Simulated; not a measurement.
# CO (triplet): from Hartree-Fock to the top rungs at distance O1–C2 = 2.243 Å, 6-31G

Aim: climb from Hartree-Fock through coupled cluster and multireference methods for CO (triplet) at one geometry and basis, and see what each rung misses.

Method: 6-31G, core rule «outside noble gas», up to 2 orbitals frozen; program: unnamed code, Gaussian basis.

To be run: UHF; CCSD(T) on ROHF; CCSD(T) on UHF; BCCD(T) on ROHF; CISD as a restricted active space (open shells left free, so some higher excitations enter); CCSDT(Q) on ROHF; CCSDT(Q) on UHF; CISDTQ; CCSDTQ on ROHF; CCSDTQ on UHF; CASSCF and MRCISD+Q, 4 electrons in 4 orbitals; CASSCF and NEVPT2, 4 electrons in 4 orbitals; CASSCF and MRCISD+Q, 10 electrons in 8 orbitals; CASSCF and NEVPT2, 10 electrons in 8 orbitals; Full CI.

22 further runs of the same task are left out: 1 for a known fault of the program, 16 that didn't finish, 5 set aside as unsound or not needed. Runs told in other sessions of the task aren't counted.

### 1 What is computed

The geometry derives from a PBE0/def2-TZVP stationary point (not a proven minimum). One bond is set to the value named and the two fragments are kept rigid.

2 atoms, charge 0, spin multiplicity 3.

Atoms are counted from 1 here; the program's logs count them from 0.

No contacts short enough for the rule that draws bonds.

In the tables R marks a restricted open-shell determinant and U an unrestricted one; 'pair' is the active space of 4 electrons in 4 orbitals; 'valence' is the active space of 10 electrons in 8 orbitals; energies count from the table's Hartree-Fock row.

### 2 UHF

The input, in.yaml:

```yaml
crystal:
  periodic: [false, false, false]
  atoms:
    - {symbol: O, position_ang: [0.000000, 0.000000, 0.000000]}
    - {symbol: C, position_ang: [0.000000, 0.000000, 2.243000]}
basis:
  gaussian: {orbitals: 6-31G}
magnetization: {spin_polarized: true, initial_magnetization: 2}
hamiltonian: {xc: hf}
output: {orbitals: {seedname: orbitals}}
```

On the command line:

```bash
$ dft run in.yaml --threads 1 --pin off --events-out ev --progress --plain --max-ram 2393MiB
```

Standard output:

```text
Functional definition: HF
  name "HF"
  cite "Fock, Z. Phys. 61, 126 (1930) doi:10.1007/BF01340294"
  parent pbe
  exchange = exact_x
  correlation = 0
202 factors; integrals over basis functions are off by at most 2.1e-4 eV
mean field evaluation 1: about -3054.4131 eV, gradient 2.0e1 eV
mean field evaluation 2: about -3054.4164 eV, gradient 2.0e1 eV
mean field evaluation 4: about -3057.5347 eV, gradient 3.0e0 eV
mean field evaluation 8: about -3057.5180 eV, gradient 5.9e-1 eV
mean field evaluation 16: about -3059.3264 eV, gradient 4.1e-4 eV
mean field evaluation 32: about -3059.3716 eV, gradient 8.6e-6 eV
mean field evaluation 64: about -3059.3263 eV, gradient 1.2e-1 eV
mean field evaluation 96: about -3059.3025 eV, gradient 2.0e-1 eV
mean field evaluation 128: about -3058.7297 eV, gradient 4.2e-1 eV
mean field evaluation 160: about -3058.5356 eV, gradient 7.0e0 eV
mean field evaluation 192: about -3059.3250 eV, gradient 2.6e-1 eV
mean field evaluation 224: about -3058.6166 eV, gradient 3.1e-1 eV
mean field evaluation 256: about -3058.4999 eV, gradient 1.6e-1 eV
mean field evaluation 288: about -3058.2834 eV, gradient 1.2e0 eV
mean field evaluation 320: about -3057.5295 eV, gradient 9.0e-1 eV
mean field evaluation 352: about -3056.0292 eV, gradient 1.2e1 eV
mean field evaluation 384: about -3058.9279 eV, gradient 3.7e-2 eV
mean field -3059.37155239 eV, -112.4298308340 hartree, gradient 7.0e-6 eV, S^2 2.844195; 14 other end points of the search recorded, 0 dependent functions left out
reference -3059.37155239 eV, -112.4298308340 hartree; 8, 6 occupied and 10, 12 virtual orbitals, 202 factors
Total energy: -3059.37155239 eV, -112.4298308340 hartree
```

Run time: 0.48 s. Hardware: 1 thread of Arm Neoverse V1, shared host.

From the report: ⟨S²⟩ of the determinant 2.844 (pure triplet: 2.00). The determinant of HF (⟨S²⟩ 2.84) is far from a pure spin state, so its energy mixes those of several spin states; that is harmless only where they are near-degenerate.

### 3 CCSD(T) on ROHF

The input, in.yaml:

```yaml
crystal:
  periodic: [false, false, false]
  atoms:
    - {symbol: O, position_ang: [0.000000, 0.000000, 0.000000]}
    - {symbol: C, position_ang: [0.000000, 0.000000, 2.243000]}
basis:
  gaussian: {orbitals: 6-31G}
magnetization: {spin_polarized: false, initial_magnetization: 2}
correlation: {method: ccsd_t, electrons: outside_noble_gas}
```

Same command.

Standard output, shortened:

```text
Functional definition: HF
  name "HF"
  cite "Fock, Z. Phys. 61, 126 (1930) doi:10.1007/BF01340294"
  parent pbe
[...]
202 factors; integrals over basis functions are off by at most 2.1e-4 eV
[...]
mean field -3057.64718084 eV, -112.3664613480 hartree, gradient 1.9e-6 eV, S^2 2.000000; 28 other end points of the search recorded, 0 dependent functions left out
[...]
determinant -3057.64718084 eV, -112.3664613480 hartree, with singles and doubles -3061.06018994 eV, -112.4918871192 hartree
determinant -3057.54060249 eV, -112.3625446662 hartree, with singles and doubles -3062.83175722 eV, -112.5569910158 hartree
determinant -3057.54060249 eV, -112.3625446662 hartree, with singles and doubles -3062.83175726 eV, -112.5569910174 hartree
determinant -3057.50493636 eV, -112.3612339600 hartree, with singles and doubles -3060.98480000 eV, -112.4891165898 hartree
[...]
determinant -3057.54060249 eV, -112.3625446662 hartree, with singles and doubles -3062.93963116 eV, -112.5609553099 hartree
determinant -3057.48035815 eV, -112.3603307276 hartree, with singles and doubles -3062.86707960 eV, -112.5582890895 hartree
unrestricted determinant -3059.37155239 eV, -112.4298308340 hartree, S^2 2.8442
2 core orbitals not correlated: weight in the atoms' cores, before any rotation towards them, 1.000 or more for the frozen orbitals, at most 0.000 for the correlated occupied ones
reference -3057.54060249 eV, -112.3625446662 hartree; 6, 4 occupied and 10, 12 virtual orbitals, 202 factors
second order -4.36017422 eV of doubles, -0.01914538 eV of singles
cycle   1  -4.51232888 eV  change   -4.1e-1 eV  update   1.3e-1
[...]
cycle  26  -5.39903724 eV  change    4.9e-6 eV  update   4.0e-6
perturbative correction -0.35099759 eV, -0.0128989235 hartree
WARN: the results are in doubt because among natural orbitals full CI differs from the method by -0.151 eV
Total energy: -3063.29063732 eV, -112.5738545486 hartree
In doubt: among natural orbitals full CI differs from the method by -0.151 eV
```

Wall time 2.7 s (1 thread of Arm Neoverse V1, shared host).

From the report: correlation -5.7500 eV; T1 0.052; largest double amplitude 0.32. Mind the lines of doubt at the end of the log.

### 4 CCSD(T) on UHF

Edit in.yaml of step 3 so:

```diff
@@ -7,3 +7,3 @@
   gaussian: {orbitals: 6-31G}
-magnetization: {spin_polarized: false, initial_magnetization: 2}
+magnetization: {spin_polarized: true, initial_magnetization: 2}
 correlation: {method: ccsd_t, electrons: outside_noble_gas}
```

The command is unchanged.

Standard output, shortened:

```text
Functional definition: HF
  name "HF"
  cite "Fock, Z. Phys. 61, 126 (1930) doi:10.1007/BF01340294"
  parent pbe
[...]
202 factors; integrals over basis functions are off by at most 2.1e-4 eV
[...]
mean field -3059.37155239 eV, -112.4298308340 hartree, gradient 1.4e-6 eV, S^2 2.844195; 53 other end points of the search recorded, 0 dependent functions left out
determinant -3059.37155239 eV, -112.4298308340 hartree, with singles and doubles -3062.82954220 eV, -112.5569096154 hartree
determinant -3059.32640505 eV, -112.4281716995 hartree, with singles and doubles -3062.75810109 eV, -112.5542842029 hartree
determinant -3059.29774485 eV, -112.4271184569 hartree, with singles and doubles -3062.53003279 eV, -112.5459028476 hartree
determinant -3059.11872994 eV, -112.4205397800 hartree, with singles and doubles -3062.24546138 eV, -112.5354450413 hartree
[...]
determinant -3057.49881774 eV, -112.3610091048 hartree, with singles and doubles -3062.60087486 eV, -112.5485062457 hartree
determinant -3057.02406902 eV, -112.3435624111 hartree, with singles and doubles -3062.51086113 eV, -112.5451983023 hartree
[...]
2 core orbitals not correlated: weight in the atoms' cores, before any rotation towards them, 1.000 or more for the frozen orbitals, at most 0.000 for the correlated occupied ones
reference -3059.01917925 eV, -112.4168813599 hartree; 6, 4 occupied and 10, 12 virtual orbitals, 202 factors
second order -2.33202144 eV of doubles, -0.00000000 eV of singles
cycle   1  -4.01905234 eV  change   -8.7e-6 eV  update   8.8e-6
[...]
cycle   5  -4.01908461 eV  change   -9.7e-6 eV  update   2.5e-6
perturbative correction -0.30854436 eV, -0.0113387962 hartree
WARN: the results are in doubt because among natural orbitals full CI differs from the method by -0.107 eV
Total energy: -3063.34680823 eV, -112.5759187914 hartree
In doubt: among natural orbitals full CI differs from the method by -0.107 eV
```

Run time: 3.8 s. Hardware: 1 thread of Arm Neoverse V1, shared host.

From the report: ⟨S²⟩ of the determinant 2.830 (pure triplet: 2.00); correlation -4.3276 eV; T1 0.110; largest double amplitude 0.33. The determinant of CCSD(T) (⟨S²⟩ 2.83) is far from a pure spin state, so its energy mixes those of several spin states; high orders of coupled cluster remove much of that, low ones don't. The program marks this result as in doubt; its last lines say why.

### 5 BCCD(T) on ROHF

The input, in.yaml:

```yaml
crystal:
  periodic: [false, false, false]
  atoms:
    - {symbol: O, position_ang: [0.000000, 0.000000, 0.000000]}
    - {symbol: C, position_ang: [0.000000, 0.000000, 2.243000]}
basis:
  gaussian: {orbitals: 6-31G}
magnetization: {spin_polarized: false, initial_magnetization: 2}
correlation: {method: bccd_t, electrons: outside_noble_gas}
```

The command is unchanged.

Standard output, shortened:

```text
Functional definition: HF
  name "HF"
  cite "Fock, Z. Phys. 61, 126 (1930) doi:10.1007/BF01340294"
  parent pbe
[...]
202 factors; integrals over basis functions are off by at most 2.1e-4 eV
[...]
mean field -3057.64718084 eV, -112.3664613480 hartree, gradient 1.9e-6 eV, S^2 2.000000; 28 other end points of the search recorded, 0 dependent functions left out
[...]
determinant -3057.64718084 eV, -112.3664613480 hartree, with singles and doubles -3061.06018994 eV, -112.4918871192 hartree
determinant -3057.54060249 eV, -112.3625446662 hartree, with singles and doubles -3062.83175722 eV, -112.5569910158 hartree
determinant -3057.54060249 eV, -112.3625446662 hartree, with singles and doubles -3062.83175726 eV, -112.5569910174 hartree
determinant -3057.50493636 eV, -112.3612339600 hartree, with singles and doubles -3060.98480000 eV, -112.4891165898 hartree
[...]
determinant -3057.54060249 eV, -112.3625446662 hartree, with singles and doubles -3062.93963116 eV, -112.5609553099 hartree
determinant -3057.48035815 eV, -112.3603307276 hartree, with singles and doubles -3062.86707960 eV, -112.5582890895 hartree
unrestricted determinant -3059.37155239 eV, -112.4298308340 hartree, S^2 2.8442
2 core orbitals not correlated: weight in the atoms' cores, before any rotation towards them, 1.000 or more for the frozen orbitals, at most 0.000 for the correlated occupied ones
reference -3057.54060249 eV, -112.3625446662 hartree; 6, 4 occupied and 10, 12 virtual orbitals, 202 factors
second order -4.36017422 eV of doubles, -0.01914538 eV of singles
cycle   1  -5.32493888 eV  change    7.4e-2 eV  update   7.1e-2
[...]
cycle  25  -5.34822896 eV  change    3.2e-6 eV  update   6.6e-6
perturbative correction -0.34649725 eV, -0.0127335391 hartree
WARN: the results are in doubt because among natural orbitals full CI differs from the method by -0.167 eV
Total energy: -3063.23532870 eV, -112.5718219944 hartree
In doubt: among natural orbitals full CI differs from the method by -0.167 eV
```

Wall time 2.8 s (1 thread of Arm Neoverse V1, shared host).

From the report: correlation -5.6947 eV; largest double amplitude 0.30. Mind the lines of doubt at the end of the log.

### 6 CISD as a restricted active space (open shells left free, so some higher excitations enter)

Edit in.yaml of step 5 so:

```diff
@@ -8,2 +8,2 @@
 magnetization: {spin_polarized: false, initial_magnetization: 2}
-correlation: {method: bccd_t, electrons: outside_noble_gas}
+correlation: {active_space: {ras: {orbitals: [4, 2, 10], electrons: 10, max_holes: 2, max_particles: 2}, fixed_orbitals: true}}
```

Same command.

Standard output, shortened:

```text
Functional definition: HF
  name "HF"
  cite "Fock, Z. Phys. 61, 126 (1930) doi:10.1007/BF01340294"
  parent pbe
[...]
202 factors; integrals over basis functions are off by at most 2.1e-4 eV
[...]
mean field -3057.64718084 eV, -112.3664613480 hartree, gradient 1.9e-6 eV, S^2 2.000000; 22 other end points of the search recorded, 0 dependent functions left out
reference -3057.64718084 eV, -112.3664613480 hartree; 8, 6 occupied and 10, 12 virtual orbitals, 202 factors
state -3061.29124580 eV, -112.5003782654 hartree
Total energy: -3061.29124580 eV, -112.5003782654 hartree
```

Wall time 1.1 s (1 thread of Arm Neoverse V1, shared host).

From the report: 3,838 determinants.

### 7 CCSDT(Q) on ROHF

Edit in.yaml of step 6 so:

```diff
@@ -8,2 +8,2 @@
 magnetization: {spin_polarized: false, initial_magnetization: 2}
-correlation: {active_space: {ras: {orbitals: [4, 2, 10], electrons: 10, max_holes: 2, max_particles: 2}, fixed_orbitals: true}}
+correlation: {method: ccsdt_q, electrons: outside_noble_gas}
```

Same command.

Standard output, shortened:

```text
Functional definition: HF
  name "HF"
  cite "Fock, Z. Phys. 61, 126 (1930) doi:10.1007/BF01340294"
  parent pbe
[...]
331 factors; integrals over basis functions are off by at most 3.0e-8 eV
[...]
mean field -3057.64729585 eV, -112.3664655747 hartree, gradient 1.9e-6 eV, S^2 2.000000; 28 other end points of the search recorded, 0 dependent functions left out
[...]
determinant -3057.64729585 eV, -112.3664655747 hartree, with singles and doubles -3061.06030770 eV, -112.4918914469 hartree
determinant -3057.54068331 eV, -112.3625476362 hartree, with singles and doubles -3062.83188633 eV, -112.5569957608 hartree
determinant -3057.54068331 eV, -112.3625476362 hartree, with singles and doubles -3062.83188627 eV, -112.5569957584 hartree
determinant -3057.50505525 eV, -112.3612383290 hartree, with singles and doubles -3060.98496639 eV, -112.4891227047 hartree
[...]
determinant -3057.54068331 eV, -112.3625476362 hartree, with singles and doubles -3062.93978422 eV, -112.5609609349 hartree
determinant -3057.48043885 eV, -112.3603336931 hartree, with singles and doubles -3062.86720746 eV, -112.5582937881 hartree
unrestricted determinant -3059.37166601 eV, -112.4298350092 hartree, S^2 2.8442
2 core orbitals not correlated: weight in the atoms' cores, before any rotation towards them, 1.000 or more for the frozen orbitals, at most 0.000 for the correlated occupied ones
reference -3057.54068331 eV, -112.3625476362 hartree; 6, 4 occupied and 10, 12 virtual orbitals, 331 factors
second order -4.36024512 eV of doubles, -0.01914495 eV of singles
cycle   1  -5.39907357 eV  change    1.0e-6 eV  update   8.3e-2
[...]
cycle  15  -5.89330309 eV  change    3.6e-7 eV  update   2.3e-7
perturbative correction -0.17201394 eV, -0.0063213956 hartree
WARN: these amplitudes may be one of several solutions (largest doubles amplitude 0.36, level shift 1.70 eV)
Total energy: -3063.60600034 eV, -112.5854439256 hartree
```

Run time: 12 s. Hardware: 1 thread of Arm Neoverse V1, shared host.

From the report: correlation -6.0653 eV; T1 0.083; largest double amplitude 0.36. The report flags that the cluster equations may have other roots.

### 8 CCSDT(Q) on UHF

Edit in.yaml of step 7 so:

```diff
@@ -7,3 +7,3 @@
   gaussian: {orbitals: 6-31G}
-magnetization: {spin_polarized: false, initial_magnetization: 2}
+magnetization: {spin_polarized: true, initial_magnetization: 2}
 correlation: {method: ccsdt_q, electrons: outside_noble_gas}
```

The command is unchanged.

Standard output, shortened:

```text
Functional definition: HF
  name "HF"
  cite "Fock, Z. Phys. 61, 126 (1930) doi:10.1007/BF01340294"
  parent pbe
[...]
331 factors; integrals over basis functions are off by at most 3.0e-8 eV
[...]
mean field -3059.37166601 eV, -112.4298350092 hartree, gradient 1.1e-6 eV, S^2 2.844198; 51 other end points of the search recorded, 0 dependent functions left out
determinant -3059.37166601 eV, -112.4298350092 hartree, with singles and doubles -3062.82967449 eV, -112.5569144769 hartree
determinant -3059.32651946 eV, -112.4281759042 hartree, with singles and doubles -3062.75824204 eV, -112.5542893829 hartree
determinant -3059.29785748 eV, -112.4271225958 hartree, with singles and doubles -3062.53019258 eV, -112.5459087196 hartree
determinant -3059.11884507 eV, -112.4205440111 hartree, with singles and doubles -3062.24562351 eV, -112.5354509993 hartree
[...]
determinant -3057.49892856 eV, -112.3610131775 hartree, with singles and doubles -3062.60101945 eV, -112.5485115591 hartree
determinant -3057.02417069 eV, -112.3435661475 hartree, with singles and doubles -3062.51100322 eV, -112.5452035239 hartree
[...]
2 core orbitals not correlated: weight in the atoms' cores, before any rotation towards them, 1.000 or more for the frozen orbitals, at most 0.000 for the correlated occupied ones
reference -3059.01928960 eV, -112.4168854152 hartree; 6, 4 occupied and 10, 12 virtual orbitals, 331 factors
second order -2.33206359 eV of doubles, -0.00000000 eV of singles
cycle   1  -2.76091620 eV  change   -4.3e-1 eV  update   7.7e-2
[...]
cycle  75  -4.52950641 eV  change    9.9e-7 eV  update   4.1e-7
perturbative correction -0.34760604 eV, -0.0127742864 hartree
WARN: the results are in doubt because among natural orbitals full CI differs from the method by +0.081 eV
Total energy: -3063.89640206 eV, -112.5961159921 hartree
In doubt: among natural orbitals full CI differs from the method by +0.081 eV
```

Wall time 8.5 s (1 thread of Arm Neoverse V1, shared host).

From the report: ⟨S²⟩ of the determinant 2.830 (pure triplet: 2.00); correlation -4.8771 eV; T1 0.153; largest double amplitude 0.58. The determinant of CCSDT(Q) (⟨S²⟩ 2.83) is far from a pure spin state, so its energy mixes those of several spin states; high orders of coupled cluster remove much of that, low ones don't. The program marks this result as in doubt; its last lines say why.

### 9 CISDTQ

The input, in.yaml:

```yaml
crystal:
  periodic: [false, false, false]
  atoms:
    - {symbol: O, position_ang: [0.000000, 0.000000, 0.000000]}
    - {symbol: C, position_ang: [0.000000, 0.000000, 2.243000]}
basis:
  gaussian: {orbitals: 6-31G}
magnetization: {spin_polarized: false, initial_magnetization: 2}
correlation: {active_space: {ras: {orbitals: [4, 2, 10], electrons: 10, max_holes: 4, max_particles: 4}, fixed_orbitals: true}}
```

The command is unchanged.

Standard output, shortened:

```text
Functional definition: HF
  name "HF"
  cite "Fock, Z. Phys. 61, 126 (1930) doi:10.1007/BF01340294"
  parent pbe
[...]
202 factors; integrals over basis functions are off by at most 2.1e-4 eV
[...]
mean field -3057.64718084 eV, -112.3664613480 hartree, gradient 1.9e-6 eV, S^2 2.000000; 22 other end points of the search recorded, 0 dependent functions left out
reference -3057.64718084 eV, -112.3664613480 hartree; 8, 6 occupied and 10, 12 virtual orbitals, 202 factors
state -3063.52509757 eV, -112.5824708040 hartree
Total energy: -3063.52509757 eV, -112.5824708040 hartree
```

Run time: 11 s. Hardware: 1 thread of Arm Neoverse V1, shared host.

From the report: 323,818 determinants.

### 10 CCSDTQ on ROHF

Edit in.yaml of step 9 so:

```diff
@@ -8,2 +8,2 @@
 magnetization: {spin_polarized: false, initial_magnetization: 2}
-correlation: {active_space: {ras: {orbitals: [4, 2, 10], electrons: 10, max_holes: 4, max_particles: 4}, fixed_orbitals: true}}
+correlation: {method: ccsdtq, electrons: outside_noble_gas}
```

The command is unchanged.

Standard output, shortened:

```text
Functional definition: HF
  name "HF"
  cite "Fock, Z. Phys. 61, 126 (1930) doi:10.1007/BF01340294"
  parent pbe
[...]
331 factors; integrals over basis functions are off by at most 3.0e-8 eV
[...]
mean field -3057.64729585 eV, -112.3664655747 hartree, gradient 1.9e-6 eV, S^2 2.000000; 28 other end points of the search recorded, 0 dependent functions left out
[...]
determinant -3057.64729585 eV, -112.3664655747 hartree, with singles and doubles -3061.06030770 eV, -112.4918914469 hartree
determinant -3057.54068331 eV, -112.3625476362 hartree, with singles and doubles -3062.83188633 eV, -112.5569957608 hartree
determinant -3057.54068331 eV, -112.3625476362 hartree, with singles and doubles -3062.83188627 eV, -112.5569957584 hartree
determinant -3057.50505525 eV, -112.3612383290 hartree, with singles and doubles -3060.98496639 eV, -112.4891227047 hartree
[...]
determinant -3057.54068331 eV, -112.3625476362 hartree, with singles and doubles -3062.93975790 eV, -112.5609599677 hartree
determinant -3057.54068331 eV, -112.3625476362 hartree, with singles and doubles -3062.93978422 eV, -112.5609609349 hartree
determinant -3057.48043885 eV, -112.3603336931 hartree, with singles and doubles -3062.86720746 eV, -112.5582937881 hartree
unrestricted determinant -3059.37166601 eV, -112.4298350092 hartree, S^2 2.8442
2 core orbitals not correlated: weight in the atoms' cores, before any rotation towards them, 1.000 or more for the frozen orbitals, at most 0.000 for the correlated occupied ones
reference -3057.54068331 eV, -112.3625476362 hartree; 6, 4 occupied and 10, 12 virtual orbitals, 331 factors
second order -4.36024512 eV of doubles, -0.01914495 eV of singles
cycle   1  -5.39907357 eV  change    1.0e-6 eV  update   8.4e-2
[...]
cycle   9  -6.09240121 eV  change   -2.9e-7 eV  update   5.7e-7
WARN: these amplitudes may be one of several solutions (largest doubles amplitude 0.78, level shift 1.70 eV)
Total energy: -3063.63308453 eV, -112.5864392513 hartree
```

It took 2.2 min on 1 thread of Arm Neoverse V1, shared host; peak memory 0.38 GiB.

From the report: correlation -6.0924 eV; T1 0.119; largest double amplitude 0.78. The report flags that the cluster equations may have other roots.

(Continued in part 2 of 2.)
